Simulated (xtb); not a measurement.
xtb input (GFN2-xTB):

```bash
xtb mol.xyz --gfn 2 --ohess tight --chrg 1 --uhf 0
```
mol.xyz:
```
10

C      1.17783502     0.39156242    -0.11477657
C     -0.35744630     0.49521314    -0.09269472
S     -1.12514929    -1.13298733    -0.06801580
H     -2.35162183    -0.75248174    -0.06421612
H     -0.63790883     1.09349232     0.76524876
H     -0.65051803     1.09586274    -0.98449096
H      1.63289470     1.34657695    -0.11334838
H      1.53708780    -0.13879903     0.80222760
H      1.50718050    -0.16020345    -0.98319115
H     -0.65621222    -2.19456882     0.73374299
```

Output:

```
-----------------------------------------------------------
     |                   =====================                   |
     |                           x T B                           |
     |                   =====================                   |
     |                         S. Grimme                         |
     |          Mulliken Center for Theoretical Chemistry        |
     |                    University of Bonn                     |
      -----------------------------------------------------------

   xtb is free software: you can redistribute it and/or modify it under
   the terms of the GNU Lesser General Public License as published by
   the Free Software Foundation, either version 3 of the License, or
   (at your option) any later version.

   xtb is distributed in the hope that it will be useful,
   but WITHOUT ANY WARRANTY; without even the implied warranty of
   MERCHANTABILITY or FITNESS FOR A PARTICULAR PURPOSE.  See the
   GNU Lesser General Public License for more details.

   Cite this work as:
   * C. Bannwarth, E. Caldeweyher, S. Ehlert, A. Hansen, P. Pracht,
     J. Seibert, S. Spicher, S. Grimme, WIREs Comput. Mol. Sci., 2020, 11,
     e01493. DOI: 10.1002/wcms.1493

   for GFN2-xTB:
   * C. Bannwarth, S. Ehlert and S. Grimme., J. Chem. Theory Comput., 2019,
     15, 1652-1671. DOI: 10.1021/acs.jctc.8b01176
   for GFN1-xTB:
   * S. Grimme, C. Bannwarth, P. Shushkov, J. Chem. Theory Comput., 2017,
     13, 1989-2009. DOI: 10.1021/acs.jctc.7b00118
   for GFN0-xTB:
   * P. Pracht, E. Caldeweyher, S. Ehlert, S. Grimme, ChemRxiv, 2019, preprint.
     DOI: 10.26434/chemrxiv.8326202.v1
   for GFN-FF:
   * S. Spicher and S. Grimme, Angew. Chem. Int. Ed., 2020, 59, 15665-15673.
     DOI: 10.1002/anie.202004239

   for ALPB and GBSA implicit solvation:
   * S. Ehlert, M. Stahn, S. Spicher, S. Grimme, J. Chem. Theory Comput.,
     2021, 17, 4250-4261. DOI: 10.1021/acs.jctc.1c00471

   for ddCOSMO and CPCM-X implicit solvation:
   * M. Stahn, S. Ehlert, S. Grimme, J. Phys. Chem. A,
     2023, XX, XXXX-XXXX. DOI: 10.1021/acs.jpca.3c04382

   for DFT-D4:
   * E. Caldeweyher, C. Bannwarth and S. Grimme, J. Chem. Phys., 2017,
     147, 034112. DOI: 10.1063/1.4993215
   * E. Caldeweyher, S. Ehlert, A. Hansen, H. Neugebauer, S. Spicher,
     C. Bannwarth and S. Grimme, J. Chem. Phys., 2019, 150, 154122.
     DOI: 10.1063/1.5090222
   * E. Caldeweyher, J.-M. Mewes, S. Ehlert and S. Grimme, Phys. Chem. Chem. Phys.
     2020, 22, 8499-8512. DOI: 10.1039/D0CP00502A

   for sTDA-xTB:
   * S. Grimme and C. Bannwarth, J. Chem. Phys., 2016, 145, 054103.
     DOI: 10.1063/1.4959605

   in the mass-spec context:
   * V. Asgeirsson, C. Bauer and S. Grimme, Chem. Sci., 2017, 8, 4879.
[...]
     #   Z          #   Z                                           value/Å
     1   6 C        2   6 C                                       1.5111011 (max)
     3  16 S        4   1 H                                       1.3528617
     2   6 C        5   1 H                                       1.0882967
     2   6 C        6   1 H                                       1.0899973
     1   6 C        7   1 H                                       1.0881169
     1   6 C        8   1 H                                       1.0873569
     1   6 C        9   1 H                                       1.0870631 (min)
     3  16 S       10   1 H                                       1.3536700

 * 3 distinct bonds (by element types)

   Z      Z             #   av. dist./Å        max./Å        min./Å
   1 H    6 C           5     1.0881662     1.0899973     1.0870631
   6 C    6 C           1     1.5111011     1.5111011     1.5111011
   1 H   16 S           2     1.3532659     1.3536700     1.3528617

           -------------------------------------------------
          |               Frequency Printout                |
           -------------------------------------------------
 projected vibrational frequencies (cm⁻¹)
eigval :       -0.00    -0.00     0.00     0.00     0.00     0.00
eigval :      137.67   235.29   278.96   603.46   707.90   744.42
eigval :      825.38   992.22  1041.32  1083.51  1093.28  1198.93
eigval :     1220.86  1398.28  1417.66  1462.86  1466.38  2283.26
eigval :     2295.38  3010.29  3017.96  3050.02  3056.80  3063.00
 reduced masses (amu)
   1: 18.94   2: 14.87   3: 26.25   4: 18.33   5: 10.83   6: 12.37   7:  2.34   8:  2.67
   9: 13.65  10: 15.49  11:  1.76  12:  2.95  13:  2.80  14:  5.28  15:  3.70  16:  2.02
  17:  8.21  18:  3.38  19:  2.99  20:  2.19  21:  2.66  22:  1.50  23:  1.63  24:  1.85
  25:  2.01  26:  1.58  27:  1.95  28:  1.94  29:  1.66  30:  1.61
 IR intensities (km·mol⁻¹)
   1:  6.36   2:  9.57   3: 10.95   4: 16.52   5:  6.41   6: 10.90   7: 37.81   8:  1.99
   9:  0.28  10:  2.52  11: 10.29  12:  4.43  13: 16.45  14: 28.27  15:  1.61  16:  1.36
  17:  0.16  18:  0.92  19: 20.42  20: 31.58  21:  7.71  22: 21.60  23: 13.37  24: 30.14
  25: 35.51  26:  3.28  27:  1.58  28:  1.56  29:  4.58  30:  2.79
 Raman intensities (Ä⁴*amu⁻¹)
   1:  0.00   2:  0.00   3:  0.00   4:  0.00   5:  0.00   6:  0.00   7:  0.00   8:  0.00
   9:  0.00  10:  0.00  11:  0.00  12:  0.00  13:  0.00  14:  0.00  15:  0.00  16:  0.00
  17:  0.00  18:  0.00  19:  0.00  20:  0.00  21:  0.00  22:  0.00  23:  0.00  24:  0.00
  25:  0.00  26:  0.00  27:  0.00  28:  0.00  29:  0.00  30:  0.00
 output can be read by thermo (or use thermo option).
 writing <g98.out> molden fake output.
 recommended (thermochemical) frequency scaling factor: 1.0
           -------------------------------------------------
          |             Thermodynamic Functions             |
           -------------------------------------------------

c1  symmetry found (for desy threshold:  0.10E+00) used in thermo

          ...................................................
          :                      SETUP                      :
          :.................................................:
          :  # frequencies                          24      :
          :  # imaginary freq.                       0      :
          :  linear?                             false      :
          :  only rotor calc.                    false      :
          :  symmetry                               c1      :
          :  rotational number                       1      :
          :  scaling factor                  1.0000000      :
          :  rotor cutoff                   50.0000000 cm⁻¹ :
          :  imag. cutoff                  -20.0000000 cm⁻¹ :
          :.................................................:

    mode    ω/cm⁻¹     T·S(HO)/kcal·mol⁻¹    T·S(FR)/kcal·mol⁻¹   T·S(vib)
   ------------------------------------------------------------------------
       1    137.67    -0.84554 ( 98.29%)    -0.75602 (  1.71%)    -0.84401
Note: The following floating-point exceptions are signalling: IEEE_UNDERFLOW_FLAG IEEE_DENORMAL
normal termination of xtb
       2    235.29    -0.54807 ( 99.80%)    -0.59745 (  0.20%)    -0.54817
       3    278.96    -0.45916 ( 99.90%)    -0.54706 (  0.10%)    -0.45925
   ------------------------------------------------------------------------

   temp. (K)  partition function   enthalpy   heat capacity  entropy
                                   cal/mol     cal/K/mol   cal/K/mol   J/K/mol
 298.15  VIB   4.87                 1402.257     10.674      7.845
         ROT  0.345E+05              888.752      2.981     23.744
         INT  0.168E+06             2291.010     13.655     31.589
         TR   0.485E+27             1481.254      4.968     38.330
         TOT                        3772.2637    18.6227    69.9191   292.5416

       T/K    H(0)-H(T)+PV         H(T)/Eh          T*S/Eh         G(T)/Eh
   ------------------------------------------------------------------------
    298.15    0.601148E-02    0.873081E-01    0.332208E-01    0.540872E-01
   ------------------------------------------------------------------------

         :::::::::::::::::::::::::::::::::::::::::::::::::::::
         ::                  THERMODYNAMIC                  ::
         :::::::::::::::::::::::::::::::::::::::::::::::::::::
         :: total free energy         -10.567430284211 Eh   ::
         ::.................................................::
         :: total energy              -10.621517520858 Eh   ::
         :: zero point energy           0.081296578807 Eh   ::
         :: G(RRHO) w/o ZPVE           -0.027209342160 Eh   ::
         :: G(RRHO) contrib.            0.054087236647 Eh   ::
         :::::::::::::::::::::::::::::::::::::::::::::::::::::

optimized geometry written to: xtbopt.xyz

           -------------------------------------------------
          | TOTAL ENERGY              -10.621517520858 Eh   |
          | TOTAL ENTHALPY            -10.534209457187 Eh   |
          | TOTAL FREE ENERGY         -10.567430284211 Eh   |
          | GRADIENT NORM               0.000120244522 Eh/α |
          | HOMO-LUMO GAP               5.106402073765 eV   |
           -------------------------------------------------

------------------------------------------------------------------------
------------------------------------------------------------------------
 total:
 SCF:
 ANC optimizer:
 analytical hessian:
```
